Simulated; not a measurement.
# BS+ (triplet): correlated methods under varied settings at distance B1–S2 = 1.703 Å

Aim: run BS+ (triplet) at one geometry under a spread of methods and options, and see what each costs and gives.

The runs use an electronic-structure code, Gaussian basis; the settings change from run to run.

16 further runs of the same task are left out: 13 that didn't finish, 3 set aside as unsound or not needed.

## (1) The geometry

The geometry derives from a PBE0/def2-TZVP stationary point (not a proven minimum). One bond is set to the value named and the two fragments are kept rigid.

2 atoms, charge 1, spin multiplicity 3.

Atoms are counted from 1 here; the program's logs count them from 0.

Bond lengths: B1–S2 1.703 Å.

As a file:

```
B     0.0000    0.0000    0.0000
S     0.0000    0.0000    1.7033
```

## (2) BCCD/def2-mTZVP

Contents of in.yaml:

```yaml
crystal:
  periodic: [false, false, false]
  atoms:
    - {symbol: B, position_ang: [0.000000, 0.000000, 0.000000]}
    - {symbol: S, position_ang: [0.000000, 0.000000, 1.703300]}
basis:
  gaussian: {orbitals: def2-mTZVP}
total_charge: 1
magnetization: {spin_polarized: false, initial_magnetization: 2}
hamiltonian: {xc: {name: PBE0}}
correlation: {method: bccd, electrons: all}
```

On the command line:

```console
> dft run in.yaml --threads 1 --pin off --events-out ev --progress --plain --max-ram 2393MiB
```

The log of the run:

```text
Functional definition: PBE0
  name "PBE0"
  cite "Adamo & Barone, J. Chem. Phys. 110, 6158 (1999) doi:10.1063/1.478522"
  cite "Perdew, Burke & Ernzerhof, Phys. Rev. Lett. 77, 3865 (1996) doi:10.1103/PhysRevLett.77.3865"
  parent pbe
  parameter a = 0.25
  parameter kappa = 0.804
  parameter beta = 0.06672455060314922
  exchange = (1 - a)*pbe_x(kappa = kappa, mu = beta*pi^2/3) + a*exact_x
  correlation = pbe_c(beta = beta)
369 factors; integrals over basis functions are off by at most 9.2e-4 eV
mean field evaluation 1: about -11492.3571 eV, gradient 2.0e1 eV
mean field evaluation 2: about -11492.4577 eV, gradient 2.0e1 eV
mean field evaluation 4: about -11493.6279 eV, gradient 7.4e0 eV
mean field evaluation 8: about -11493.8770 eV, gradient 1.3e-1 eV
mean field evaluation 16: about -11493.8771 eV, gradient 4.2e-5 eV
mean field -11493.87711688 eV, -422.3921932156 hartree, gradient 1.7e-6 eV, S^2 2.000000; 0 other end points of the search recorded, 0 dependent functions left out
mean field evaluation 32: about -11478.1089 eV, gradient 2.5e-4 eV
reference -11477.71467121 eV, -421.7982342924 hartree; 11, 9 occupied and 30, 32 virtual orbitals, 369 factors
second order -5.46311725 eV of doubles, -0.29199654 eV of singles
cycle   1  -5.89130256 eV  change   -1.4e-1 eV  update   8.5e-2
cycle   2  -6.05525886 eV  change   -1.6e-1 eV  update   3.3e-2
cycle   3  -6.12740401 eV  change   -7.2e-2 eV  update   1.7e-2
cycle   4  -6.12954061 eV  change   -2.1e-3 eV  update   6.5e-3
cycle   5  -6.13050263 eV  change   -9.6e-4 eV  update   2.9e-3
cycle   6  -6.13101797 eV  change   -5.2e-4 eV  update   1.0e-3
cycle   7  -6.13113949 eV  change   -1.2e-4 eV  update   4.6e-4
cycle   8  -6.13129194 eV  change   -1.5e-4 eV  update   2.2e-4
cycle   9  -6.13132053 eV  change   -2.9e-5 eV  update   1.0e-4
cycle  10  -6.13132035 eV  change    1.8e-7 eV  update   4.6e-5
cycle  11  -6.13133235 eV  change   -1.2e-5 eV  update   2.2e-5
Total energy: -11483.84600356 eV, -422.0235566005 hartree
```

It took 2.4 s on 1 thread of Intel Xeon Platinum 8259CL at 2.50GHz, shared host.

From the report: correlation -6.1313 eV; largest double amplitude 0.08.

## (3) CASSCF(4,9)/def2-SVP

Contents of in.yaml:

```yaml
crystal:
  periodic: [false, false, false]
  atoms:
    - {symbol: B, position_ang: [0.000000, 0.000000, 0.000000]}
    - {symbol: S, position_ang: [0.000000, 0.000000, 1.703300]}
basis:
  gaussian: {orbitals: def2-SVP, fitting: {mean_field: def2-universal-jkfit}, point_charges: [{charge: 1.00, position_ang: [3.220, 0.751, 0.810]}]}
total_charge: 1
magnetization: {spin_polarized: false, initial_magnetization: 2}
correlation: {active_space: {window: {electrons: 4, orbitals: 9}}}
```

Launched as before.

The log of the run:

```text
Functional definition: HF
  name "HF"
  cite "Fock, Z. Phys. 61, 126 (1930) doi:10.1007/BF01340294"
  parent pbe
  exchange = exact_x
  correlation = 0
203 factors; integrals over basis functions are off by at most 3.2e-2 eV
mean field evaluation 1: about -11468.5683 eV, gradient 1.2e1 eV
mean field evaluation 2: about -11469.4540 eV, gradient 6.8e0 eV
mean field evaluation 4: about -11469.8640 eV, gradient 4.6e-1 eV
mean field evaluation 8: about -11469.7080 eV, gradient 1.5e0 eV
mean field evaluation 16: about -11469.5657 eV, gradient 5.9e-2 eV
mean field -11469.86576842 eV, -421.5097924353 hartree, gradient 2.0e-6 eV, S^2 2.000000; 5 other end points of the search recorded, 0 dependent functions left out
reference -11469.86576842 eV, -421.5097924353 hartree; 11, 9 occupied and 21, 23 virtual orbitals, 203 factors
state -11470.97667279 eV, -421.5506174178 hartree
Total energy: -11470.97667279 eV, -421.5506174178 hartree
```

Run time: 6 s. Hardware: 1 thread of Intel Xeon Platinum 8259CL at 2.50GHz, shared host.

From the report: 1,296 determinants; active occupations 1.94, 1.00, 0.99, 0.03, 0.02, 0.01, 0.00, 0.00, 0.00.

## (4) CCSD(T) on UHF/6-31G

Contents of in.yaml:

```yaml
crystal:
  periodic: [false, false, false]
  atoms:
    - {symbol: B, position_ang: [0.000000, 0.000000, 0.000000]}
    - {symbol: S, position_ang: [0.000000, 0.000000, 1.703300]}
basis:
  gaussian: {orbitals: 6-31G}
total_charge: 1
magnetization: {spin_polarized: true, initial_magnetization: 2}
correlation: {method: ccsd_t, electrons: outside_noble_gas}
scf: {omitted_lower_state_checks: [cluster_reference]}
```

Launched as before.

The log of the run:

```text
Functional definition: HF
  name "HF"
  cite "Fock, Z. Phys. 61, 126 (1930) doi:10.1007/BF01340294"
  parent pbe
  exchange = exact_x
  correlation = 0
these checks for a lower state are left out or cut short: cluster_reference
266 factors; integrals over basis functions are off by at most 1.6e-4 eV
mean field evaluation 1: about -11474.2211 eV, gradient 1.3e1 eV
mean field evaluation 2: about -11474.3106 eV, gradient 1.3e1 eV
mean field evaluation 4: about -11476.0013 eV, gradient 2.1e0 eV
mean field evaluation 8: about -11476.1368 eV, gradient 1.7e-1 eV
mean field evaluation 16: about -11476.1386 eV, gradient 1.9e-6 eV
mean field evaluation 32: about -11476.1386 eV, gradient 2.2e-6 eV
mean field -11476.13859873 eV, -421.7403146970 hartree, gradient 2.2e-6 eV, S^2 2.008818; 2 other end points of the search recorded, 0 dependent functions left out
6 core orbitals not correlated: weight in the atoms' cores, before any rotation towards them, 1.000 or more for the frozen orbitals, at most 0.000 for the correlated occupied ones
reference -11476.13859873 eV, -421.7403146970 hartree; 5, 3 occupied and 11, 13 virtual orbitals, 266 factors
second order -1.81495514 eV of doubles, -0.00000000 eV of singles
cycle   1  -2.00265446 eV  change   -1.9e-1 eV  update   9.3e-2
cycle   2  -2.18475091 eV  change   -1.8e-1 eV  update   3.6e-2
cycle   3  -2.26557710 eV  change   -8.1e-2 eV  update   2.4e-2
cycle   4  -2.27456473 eV  change   -9.0e-3 eV  update   7.9e-3
cycle   5  -2.27870662 eV  change   -4.1e-3 eV  update   3.9e-3
cycle   6  -2.28202547 eV  change   -3.3e-3 eV  update   2.0e-3
cycle   7  -2.28224111 eV  change   -2.2e-4 eV  update   7.9e-4
cycle   8  -2.28278155 eV  change   -5.4e-4 eV  update   3.2e-4
cycle   9  -2.28262292 eV  change    1.6e-4 eV  update   1.4e-4
cycle  10  -2.28257797 eV  change    4.5e-5 eV  update   5.6e-5
cycle  11  -2.28257982 eV  change   -1.9e-6 eV  update   2.6e-5
cycle  12  -2.28258155 eV  change   -1.7e-6 eV  update   1.2e-5
cycle  13  -2.28257637 eV  change    5.2e-6 eV  update   6.2e-6
perturbative correction -0.11738800 eV, -0.0043139295 hartree
Total energy: -11478.53856310 eV, -421.8285117611 hartree
Checks for a lower state left out: cluster_reference
```

Wall time 0.51 s (1 thread of Intel Xeon Platinum 8259CL at 2.50GHz, shared host).

From the report: ⟨S²⟩ of the determinant 2.009 (pure triplet: 2.00); correlation -2.4000 eV; T1 0.036; largest double amplitude 0.09.

## (5) HF/6-31G

Contents of in.yaml:

```yaml
crystal:
  periodic: [false, false, false]
  atoms:
    - {symbol: B, position_ang: [0.000000, 0.000000, 0.000000]}
    - {symbol: S, position_ang: [0.000000, 0.000000, 1.703300]}
basis:
  gaussian: {orbitals: 6-31G}
total_charge: 1
magnetization: {spin_polarized: false, initial_magnetization: 2}
hamiltonian: {xc: hf}
accuracy: high
scf: {lower_state_search: light}
output: {orbitals: {seedname: orbitals}}
```

Launched as before.

The log of the run:

```text
Functional definition: HF
  name "HF"
  cite "Fock, Z. Phys. 61, 126 (1930) doi:10.1007/BF01340294"
  parent pbe
  exchange = exact_x
  correlation = 0
447 factors; integrals over basis functions are off by at most 3.9e-9 eV
mean field evaluation 1: about -11474.3554 eV, gradient 1.5e1 eV
mean field evaluation 2: about -11474.4523 eV, gradient 1.5e1 eV
mean field evaluation 4: about -11475.9883 eV, gradient 2.5e0 eV
mean field evaluation 8: about -11476.0971 eV, gradient 1.6e-1 eV
mean field evaluation 16: about -11476.0976 eV, gradient 4.5e-8 eV
mean field -11476.09755316 eV, -421.7388063002 hartree, gradient 4.5e-8 eV, S^2 2.000000; 0 other end points of the search recorded, 0 dependent functions left out
reference -11476.09755316 eV, -421.7388063002 hartree; 11, 9 occupied and 11, 13 virtual orbitals, 447 factors
Total energy: -11476.09755316 eV, -421.7388063002 hartree
```

Run time: 0.33 s. Hardware: 1 thread of Intel Xeon Platinum 8259CL at 2.50GHz, shared host.

## (6) CCSD on ROHF/STO-3G

Contents of in.yaml:

```yaml
crystal:
  periodic: [false, false, false]
  atoms:
    - {symbol: B, position_ang: [0.000000, 0.000000, 0.000000]}
    - {symbol: S, position_ang: [0.000000, 0.000000, 1.703300]}
basis:
  gaussian: {orbitals: STO-3G}
total_charge: 1
magnetization: {spin_polarized: false, initial_magnetization: 2}
correlation: {method: ccsd, electrons: outside_noble_gas}
```

Launched as before.

The log of the run:

```text
Functional definition: HF
  name "HF"
  cite "Fock, Z. Phys. 61, 126 (1930) doi:10.1007/BF01340294"
  parent pbe
  exchange = exact_x
  correlation = 0
157 factors; integrals over basis functions are off by at most 4.1e-5 eV
mean field evaluation 1: about -11350.8509 eV, gradient 1.5e1 eV
mean field evaluation 2: about -11350.8599 eV, gradient 1.5e1 eV
mean field evaluation 4: about -11352.5725 eV, gradient 2.5e0 eV
mean field evaluation 8: about -11352.6738 eV, gradient 3.1e-4 eV
mean field evaluation 16: about -11352.6646 eV, gradient 2.9e-1 eV
mean field evaluation 32: about -11349.9546 eV, gradient 5.2e-7 eV
mean field evaluation 64: about -11351.7392 eV, gradient 1.1e1 eV
mean field evaluation 96: about -11348.1446 eV, gradient 1.0e0 eV
mean field evaluation 128: about -11348.1656 eV, gradient 6.2e-4 eV
mean field evaluation 160: about -11345.9540 eV, gradient 3.9e-4 eV
mean field -11352.67291866 eV, -417.2030346426 hartree, gradient 8.4e-6 eV, S^2 2.000000; 5 other end points of the search recorded, 0 dependent functions left out
mean field evaluation 192: about -11352.7181 eV, gradient 2.2e-1 eV
determinant -11352.67291866 eV, -417.2030346426 hartree, with singles and doubles -11354.59569415 eV, -417.2736953387 hartree
determinant -11349.95463784 eV, -417.1031396650 hartree, with singles and doubles -11351.90477688 eV, -417.1748059528 hartree
6 core orbitals not correlated: weight in the atoms' cores, before any rotation towards them, 1.000 or more for the frozen orbitals, at most 0.000 for the correlated occupied ones
reference -11352.67291866 eV, -417.2030346426 hartree; 5, 3 occupied and 3, 5 virtual orbitals, 157 factors
second order -1.43809478 eV of doubles, -0.01767267 eV of singles
cycle   1  -1.92372994 eV  change   -9.5e-4 eV  update   2.8e-3
cycle   2  -1.92568133 eV  change   -2.0e-3 eV  update   2.1e-3
cycle   3  -1.92708718 eV  change   -1.4e-3 eV  update   1.1e-3
cycle   4  -1.92763758 eV  change   -5.5e-4 eV  update   3.8e-4
cycle   5  -1.92835568 eV  change   -7.2e-4 eV  update   1.4e-4
cycle   6  -1.92846558 eV  change   -1.1e-4 eV  update   5.3e-5
cycle   7  -1.92847226 eV  change   -6.7e-6 eV  update   1.7e-5
cycle   8  -1.92846536 eV  change    6.9e-6 eV  update   5.1e-6
cycle   9  -1.92846306 eV  change    2.3e-6 eV  update   1.9e-6
WARN: the results are in doubt because among natural orbitals full CI differs from the method by -0.174 eV
Total energy: -11354.60138172 eV, -417.2739043529 hartree
In doubt: among natural orbitals full CI differs from the method by -0.174 eV
```

Wall time 0.57 s (1 thread of Intel Xeon Platinum 8259CL at 2.50GHz, shared host).

From the report: correlation -1.9285 eV; T1 0.042; largest double amplitude 0.11. Mind the lines of doubt at the end of the log.

(Part 1 of 2 ends here.)
